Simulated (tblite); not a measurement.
# GFN2-xTB run of C5H8 (1,1-dimethylallene)

We compute a structure relaxation of C5H8 (1,1-dimethylallene). Input form: a Python script.

The calculation is run with tblite 0.8.0.

10 further runs of the same task are left out: 10 set aside as unsound or not needed.

**The experiment to reproduce.**

From NIST CCCBDB, for the gas: dipole moment 0.55 D.

The runs below are set against these values where they give the same quantity.

### 1 Starting point

The species is C5H8 (13 atoms), meant as a singlet with charge 0. SMILES: `C=C=C(C)C`. The coordinates come from a GFN2-xTB relaxation. The run starts from this shape.

Bond lengths: C1–C2 1.295 Å, C2–C3 1.300 Å, C3–C4 1.504 Å, C3–C5 1.504 Å, C1–H6 1.079 Å, C1–H7 1.079 Å, C4–H8 1.090 Å, C4–H9 1.087 Å, C4–H10 1.090 Å, C5–H11 1.090 Å, C5–H12 1.090 Å, C5–H13 1.087 Å. Some angles: C1–C2–C3 179.4°, C2–C3–C4 122.1°, C2–C3–C5 122.1°, C4–C3–C5 115.8°, C2–C1–H6 121.9°, C2–C1–H7 121.9°, C3–C4–H8 110.1°, C3–C4–H9 111.0°, C3–C4–H10 110.0°, C3–C5–H11 110.1°.

### 2 A geometry optimisation at GFN2-xTB

Contents of start.xyz:

```xyz
13

C     -1.817650     0.659840    -1.416100
C     -0.836160     0.310540    -0.646470
C      0.150030    -0.052060     0.118490
C      0.838240     0.911000     1.046340
C      0.674240    -1.461630     0.132350
H     -2.845500     0.601040    -1.092210
H     -1.653720     1.032780    -2.415490
H      0.766420     0.555880     2.074200
H      0.391270     1.899490     0.983310
H      1.895230     0.985610     0.789580
H      0.578230    -1.886200     1.131530
H      1.730550    -1.469080    -0.136290
H      0.128820    -2.087210    -0.569240
```

Contents of run.py:

```python
import json
import numpy as np
from tblite.interface import Calculator
from tblite.interface import symbols_to_numbers
from scipy.optimize import minimize

symbols = list(map(str, np.loadtxt("start.xyz", skiprows=2, usecols=0, dtype=str, ndmin=1)))
numbers = np.array(symbols_to_numbers(symbols))
positions = np.loadtxt("start.xyz", skiprows=2, usecols=(1, 2, 3), ndmin=2) / 0.5291772

calc = Calculator("GFN2-xTB", numbers, positions, charge=0, uhf=0)
calc.set("verbosity", 0)
calc.set("accuracy", 0.01)
last, frames, energies, grads = [None], [], [], []

def fun(x):
    calc.update(x.reshape(-1, 3))
    last[0] = calc.singlepoint(last[0])
    return float(last[0].get('energy')), last[0].get('gradient').ravel()

def show(x):
    e, g = fun(x)
    frames.append(x.reshape(-1, 3).tolist())
    energies.append(e)
    grads.append(g.reshape(-1, 3).tolist())
    print(f"{len(energies) - 1:4d} {e:16.9f} {np.abs(g).max():12.3e} {np.linalg.norm(g):12.3e}")

print("step      energy/Eh       max grad     grad norm")
show(positions.ravel())
opt = minimize(fun, positions.ravel(), jac=True, method="BFGS", callback=show, options={"gtol": 3e-05, "maxiter": 500})
print("converged:", opt.success, "-", opt.message)
fun(opt.x)
sp = last[0]
final = opt.x.reshape(-1, 3)
print("final geometry (angstrom)")
for s, p in zip(symbols, final * 0.529177210903):
    print(f"{s:<2} {p[0]:12.6f} {p[1]:12.6f} {p[2]:12.6f}")
print(f"E(total): {sp.get('energy'):.8f} Eh")
eps = np.atleast_2d(sp.get("orbital-energies")) * 27.211386
occ = np.atleast_2d(sp.get("orbital-occupations"))
filled = occ.sum(axis=0) if eps.shape[0] == 1 else occ[0]
homo = np.nonzero(filled > 0.5)[0].max()
print(f"HOMO {eps[0, homo]:.4f} eV")
if homo + 1 < eps.shape[1]:
    print(f"LUMO {eps[0, homo + 1]:.4f} eV, gap {eps[0, homo + 1] - eps[0, homo]:.4f} eV")
mu = sp.get("dipole") * 2.541746
print(f"dipole: {np.linalg.norm(mu):.4f} D, components " + " ".join(f"{c:.4f}" for c in mu))
q = sp.get("charges")
print("Charges:", " ".join(f"{s}{i + 1}={c:+.4f}" for i, (s, c) in enumerate(zip(symbols, q))))
out = {k: np.asarray(sp.get(k)).tolist() for k in ("energy", "gradient", "charges", "dipole", "orbital-energies", "orbital-occupations")}
out.update(symbols=symbols, positions=(positions * 0.529177210903).tolist(), final=final.tolist(), frames=frames, step_energies=energies, grads=grads, success=bool(opt.success))
json.dump(out, open("results.json", "w"))
```

Run with:

```console
$ python run.py
```

The program printed:

```text
step      energy/Eh       max grad     grad norm
   0    -14.712857578    4.973e-04    9.559e-04
   1    -14.712858276    4.713e-04    6.375e-04
   2    -14.712859036    2.654e-04    6.248e-04
   3    -14.712859440    2.288e-04    6.113e-04
   4    -14.712859741    1.943e-04    3.480e-04
   5    -14.712859885    9.538e-05    2.299e-04
   6    -14.712859961    8.249e-05    2.077e-04
   7    -14.712860029    8.764e-05    1.954e-04
   8    -14.712860092    6.116e-05    1.960e-04
   9    -14.712860167    7.405e-05    2.149e-04
  10    -14.712860250    8.024e-05    2.313e-04
  11    -14.712860340    9.827e-05    2.378e-04
  12    -14.712860443    1.156e-04    2.561e-04
  13    -14.712860577    9.829e-05    2.927e-04
  14    -14.712860733    9.522e-05    3.042e-04
  15    -14.712860866    1.015e-04    2.601e-04
  16    -14.712860963    7.766e-05    2.244e-04
  17    -14.712861057    1.045e-04    2.474e-04
  18    -14.712861187    1.168e-04    3.038e-04
  19    -14.712861341    9.574e-05    3.071e-04
  20    -14.712861455    6.528e-05    2.138e-04
  21    -14.712861507    6.008e-05    1.346e-04
  22    -14.712861534    5.305e-05    1.239e-04
  23    -14.712861561    4.378e-05    1.314e-04
  24    -14.712861590    4.498e-05    1.290e-04
  25    -14.712861617    4.598e-05    1.245e-04
  26    -14.712861647    5.139e-05    1.382e-04
  27    -14.712861685    5.844e-05    1.615e-04
  28    -14.712861728    5.043e-05    1.590e-04
  29    -14.712861761    3.949e-05    1.232e-04
  30    -14.712861783    3.552e-05    1.041e-04
  31    -14.712861804    4.598e-05    1.162e-04
  32    -14.712861829    4.981e-05    1.315e-04
  33    -14.712861854    3.800e-05    1.094e-04
  34    -14.712861867    2.290e-05    6.330e-05
converged: True - Optimization terminated successfully.
final geometry (angstrom)
C     -1.817243     0.664423    -1.413982
C     -0.835047     0.305085    -0.650066
C      0.150494    -0.055145     0.116759
C      0.835593     0.910691     1.044239
C      0.677308    -1.463872     0.132913
H     -2.844715     0.607358    -1.087536
H     -1.655268     1.038271    -2.413714
H      0.759199     0.558376     2.072804
H      0.388589     1.899026     0.976837
H      1.893309     0.984460     0.791491
H      0.582394    -1.886132     1.133276
H      1.733470    -1.470809    -0.136254
H      0.131918    -2.091732    -0.566767
E(total): -14.71286187 Eh
HOMO -10.0667 eV
LUMO -5.0397 eV, gap 5.0270 eV
dipole: 0.5563 D, components 0.4219 -0.1539 0.3283
Charges: C1=-0.0977 C2=-0.0339 C3=+0.0048 C4=-0.1002 C5=-0.1002 H6=+0.0441 H7=+0.0441 H8=+0.0413 H9=+0.0370 H10=+0.0413 H11=+0.0413 H12=+0.0413 H13=+0.0370
```

It took 1.8 s on 1 thread of Intel Xeon at 2.50GHz (Skylake/Cascade Lake), shared host; peak memory 0.081 GiB.

Steps, from the record of the run:

```
step  energy from the first frame kept (eV)  largest force (eV/Å)
   0                                 0.0000                0.0297
   2                                 0.0000                0.0186
   4                                -0.0001                0.0117
   6                                -0.0001                0.0047
   8                                -0.0001                0.0044
  10                                -0.0001                0.0051
  12                                -0.0001                0.0062
  14                                -0.0001                0.0066
  16                                -0.0001                0.0055
  18                                -0.0001                0.0067
  20                                -0.0001                0.0048
  22                                -0.0001                0.0030
  24                                -0.0001                0.0029
  26                                -0.0001                0.0030
  28                                -0.0001                0.0036
  30                                -0.0001                0.0021
  32                                -0.0001                0.0028
  34                                -0.0001                0.0014
```

After the run. Bond lengths: C1–C2 1.295 Å, C2–C3 1.300 Å, C3–C4 1.504 Å, C3–C5 1.504 Å, C1–H6 1.080 Å, C1–H7 1.080 Å, C4–H8 1.090 Å, C4–H9 1.087 Å, C4–H10 1.090 Å, C5–H11 1.090 Å, C5–H12 1.090 Å, C5–H13 1.087 Å. Some angles: C1–C2–C3 180.0°, C2–C3–C4 122.1°, C2–C3–C5 122.1°, C4–C3–C5 115.8°, C2–C1–H6 121.9°, C2–C1–H7 121.9°, C3–C4–H8 110.0°, C3–C4–H9 111.0°, C3–C4–H10 110.0°, C3–C5–H11 110.0°.

### 3 What came out

Level: GFN2-xTB.

```
               quantity         value
total energy at the end  -14.71286 Eh
          dipole moment        0.56 D
            HOMO energy     -10.07 eV
            LUMO energy      -5.04 eV
          HOMO–LUMO gap       5.03 eV
```

At the final geometry: Bond lengths: C1–C2 1.295 Å, C2–C3 1.300 Å, C3–C4 1.504 Å, C3–C5 1.504 Å, C1–H6 1.080 Å, C1–H7 1.080 Å, C4–H8 1.090 Å, C4–H9 1.087 Å, C4–H10 1.090 Å, C5–H11 1.090 Å, C5–H12 1.090 Å, C5–H13 1.087 Å. Some angles: C1–C2–C3 180.0°, C2–C3–C4 122.1°, C2–C3–C5 122.1°, C4–C3–C5 115.8°, C2–C1–H6 121.9°, C2–C1–H7 121.9°, C3–C4–H8 110.0°, C3–C4–H9 111.0°, C3–C4–H10 110.0°, C3–C5–H11 110.0°. The optimisation took 34 steps and changed the energy by -0.000 eV. The measured dipole moment is 0.55 D (NIST CCCBDB); the computed value is within 0.01 D.
